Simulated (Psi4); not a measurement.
# BHLYP/6-311+G(d,p) run of SF4 (sulfur tetrafluoride)

What is the energy change on altering one bond length of SF4 (sulfur tetrafluoride) at BHLYP/6-311+G**? 

Program for the calculation: Psi4 1.11.

**Experimental background.**

From NIST CCCBDB, for the gas: dipole moment 0.63 D.

The runs below are set against these values where they give the same quantity.

### 1 The molecule

SF4: 5 atoms, total charge 0, spin state singlet. As SMILES, `FS(F)(F)F`. Geometry: relaxed at PBE0-D4/def2-TZVP.

Bond lengths: F1–S2 1.553 Å, S2–F3 1.649 Å, S2–F4 1.649 Å, S2–F5 1.553 Å. Angles: F1–S2–F3 87.6°, F1–S2–F4 87.6°, F1–S2–F5 101.3°, F3–S2–F4 172.5°, F3–S2–F5 87.6°, F4–S2–F5 87.6°.

### 2 Energy and forces at BHLYP/6-311+G(d,p)

calc.in reads:

```
memory 1.6 GB

molecule geom {
  F     -0.561200    -0.228000     1.172800
  S      0.064000    -0.357400    -0.243000
  F      1.536700    -0.462000     0.491400
  F     -1.440100    -0.077300    -0.858200
  F      0.400600     1.124600    -0.563100
  symmetry c1
}

set basis 6-311+G**
set puream true
set e_convergence 1e-09
set d_convergence 1e-08
set scf_type pk
set dft_radial_points 99
set dft_spherical_points 590

result, w = gradient('bhhlyp', return_wfn=True)
oeprop(w, 'LOWDIN_CHARGES', 'MULLIKEN_CHARGES', 'QUADRUPOLE', title='BHHLYP')
print_variables()
```

Command:

```sh
psi4 -i calc.in -o calc.out -n 1
```

calc.out, cut to the lines that bear on the results:

```text
[...]
  Running in c1 symmetry.
[...]
  Nuclear repulsion =  298.719038940446751
[...]
  Multiplicity = 1
[...]
  Nalpha       = 26
  Nbeta        = 26
[...]
    Number of basis functions: 118
[...]
   @RKS iter   1:  -797.25479096900676    1.59205e-01   6.40190e-03 ADIIS/DIIS
[...]
   @RKS iter  12:  -797.43296536272578    2.04636e-12   1.06675e-09 DIIS
[...]
    Orbital Energies [Eh]
    ---------------------
    Doubly Occupied:
       1A    -90.382806     2A    -25.411823     3A    -25.411815
       4A    -25.330153     5A    -25.330130     6A     -8.641527
       7A     -6.498836     8A     -6.498274     9A     -6.491999
      10A     -1.545225    11A     -1.473247    12A     -1.395263
      13A     -1.378168    14A     -0.929250    15A     -0.749040
      16A     -0.733333    17A     -0.718250    18A     -0.654399
      19A     -0.620397    20A     -0.610453    21A     -0.606540
      22A     -0.550385    23A     -0.544319    24A     -0.533732
      25A     -0.526403    26A     -0.434845
[...]
  @RKS Final Energy:  -797.43296536272578
   => Energetics <=
    Nuclear Repulsion Energy =            298.7190389404467510
    One-Electron Energy =               -1699.2895735935958328
    Two-Electron Energy =                 637.9967020622918881
    DFT Exchange-Correlation Energy =     -34.8591327718686017
    Empirical Dispersion Energy =           0.0000000000000000
    VV10 Nonlocal Energy =                  0.0000000000000000
    Total Energy =                       -797.4329653627257812
[...]
  -Total Gradient:
     Atom            X                  Y                   Z
    ------   -----------------  -----------------  -----------------
       1        0.002479846159    -0.000317782931    -0.005574397041
       2       -0.001700249659     0.009583090327     0.006529567465
       3       -0.008043025551    -0.000638253528    -0.004960704194
       4        0.008656730707    -0.002788801914     0.002614666777
       5       -0.001403421389    -0.005782077743     0.001429109701
[...]
 Multipole Moments:
 ------------------------------------------------------------------------------------
     Multipole            Electronic (a.u.)      Nuclear  (a.u.)        Total (a.u.)
 ------------------------------------------------------------------------------------
 L = 1.  Multiply by 2.5417464519 to convert [e a0] to [Debye]
 Dipole X            :         -0.0305147            0.0908802            0.0603656
 Dipole Y            :          0.1709934           -0.5074810           -0.3364876
 Dipole Z            :          0.1163611           -0.3450325           -0.2286715
 Magnitude           :                                                    0.4112889
 L = 2.  Multiply by 1.3450342976 to convert [e a0^2] to [Debye ang]
 Quadrupole XX       :       -186.3155130          158.0502123          -28.2653007
 Quadrupole XY       :          2.3978533           -1.8789873            0.5188660
[...]
  Mulliken Charges: (a.u.)
   Center  Symbol    Alpha    Beta     Spin     Total
       1     F     4.60515  4.60515  0.00000 -0.21031
       2     S     7.55930  7.55930  0.00000  0.88140
       3     F     4.61519  4.61519  0.00000 -0.23037
       4     F     4.61520  4.61520  0.00000 -0.23041
       5     F     4.60515  4.60515  0.00000 -0.21031
   Total alpha = 26.00000, Total beta = 26.00000, Total charge = -0.00000
  Lowdin Charges: (a.u.)
   Center  Symbol    Alpha    Beta     Spin     Total
       1     F     4.66579  4.66579  0.00000 -0.33158
[...]
```

Wall time 16 s (1 thread of Intel Xeon 6975P-C (Granite Rapids), shared host); peak memory 0.69 GiB.

### 3 The distorted shape: a single-point energy at BHLYP/6-311+G(d,p)

f4s.dat reads:

```
memory 1.6 GB

molecule geom {
  0 1
  F
  S 1 1.553097
  F 2 1.648978 1 87.63915
  F 2 1.649013 1 87.63669 3 -174.22869
  F 2 1.7861 1 101.2813 4 87.11249
  symmetry c1
}

set puream true
set e_convergence 1e-09
set d_convergence 1e-08
set scf_type pk
set dft_radial_points 99
set dft_spherical_points 590

result, w = energy('bhhlyp/6-311+G**', return_wfn=True)
oeprop(w, 'MAYER_INDICES', 'LOWDIN_CHARGES', 'MULLIKEN_CHARGES')
```

Command:

```sh
psi4 -n 1 f4s.dat f4s.out
```

f4s.out, cut to the lines that bear on the results:

```text
[...]
  Running in c1 symmetry.
[...]
  Nuclear repulsion =  288.410437047574021
[...]
  Multiplicity = 1
[...]
  Nalpha       = 26
  Nbeta        = 26
[...]
    Number of basis functions: 118
[...]
   @RKS iter   1:  -797.20704640249301   -1.05279e-01   6.63412e-03 DIIS/ADIIS
[...]
   @RKS iter  12:  -797.41293326929303   -7.73070e-12   4.27087e-09 DIIS
[...]
  @RKS Final Energy:  -797.41293326929303
   => Energetics <=
    Nuclear Repulsion Energy =            288.4104370475740211
    One-Electron Energy =               -1678.8828961306030578
    Two-Electron Energy =                 627.8622426201433200
    DFT Exchange-Correlation Energy =     -34.8027168064073393
    Empirical Dispersion Energy =           0.0000000000000000
    VV10 Nonlocal Energy =                  0.0000000000000000
    Total Energy =                       -797.4129332692930348
[...]
 Multipole Moments:
 ------------------------------------------------------------------------------------
     Multipole            Electronic (a.u.)      Nuclear  (a.u.)        Total (a.u.)
 ------------------------------------------------------------------------------------
 L = 1.  Multiply by 2.5417464519 to convert [e a0] to [Debye]
 Dipole X            :          0.1781406            0.5438764            0.7220169
 Dipole Y            :          0.0088449            0.0273898            0.0362347
 Dipole Z            :         -0.2425890            0.3804514            0.1378623
 Magnitude           :                                                    0.7359534
[...]
  Mulliken Charges: (a.u.)
   Center  Symbol    Alpha    Beta     Spin     Total
       1     F     4.58936  4.58936  0.00000 -0.17873
       2     S     7.56704  7.56704  0.00000  0.86592
       3     F     4.59962  4.59962  0.00000 -0.19924
       4     F     4.59964  4.59964  0.00000 -0.19927
       5     F     4.64434  4.64434  0.00000 -0.28869
   Total alpha = 26.00000, Total beta = 26.00000, Total charge = -0.00000
  Lowdin Charges: (a.u.)
   Center  Symbol    Alpha    Beta     Spin     Total
       1     F     4.66188  4.66188  0.00000 -0.32375
[...]
```

Wall time 11 s (1 thread of Intel Xeon 6975P-C (Granite Rapids), shared host); peak memory 0.69 GiB.

### 4 Outcome

At BHLYP/6-311+G**:

| quantity | value |
| --- | --- |
| first shape: total energy | -797.43297 Eh |
| first shape: dipole moment | 1.05 D |
| first shape: HOMO energy | -11.83 eV |
| first shape: LUMO energy | -1.40 eV |
| first shape: HOMO–LUMO gap | 10.43 eV |
| first shape: largest force on an atom | 0.603 eV/Å |
| distorted shape: total energy | -797.41293 Eh |
| distorted shape: dipole moment | 1.87 D |
| distorted shape: HOMO energy | -12.21 eV |
| distorted shape: LUMO energy | -2.84 eV |
| distorted shape: HOMO–LUMO gap | 9.36 eV |
| energy change with the S2–F5 bond stretched from 1.553 to 1.786 Å | 0.545 eV |

What this shows: With the S2–F5 bond stretched from 1.553 to 1.786 Å the energy rises by 0.55 eV (52.6 kJ/mol). The first shape isn't relaxed at this level, so the change isn't measured from a minimum. The largest force (first shape) is 0.60 eV/Å: the shape isn't a stationary point for this species at this level. Mulliken charges (first shape) run from -0.23 on F4 to +0.88 on S2; in a basis this large or diffuse they mean little. The measured dipole moment is 0.63 D (NIST CCCBDB); the computed value is 0.42 D (66 %) too high.
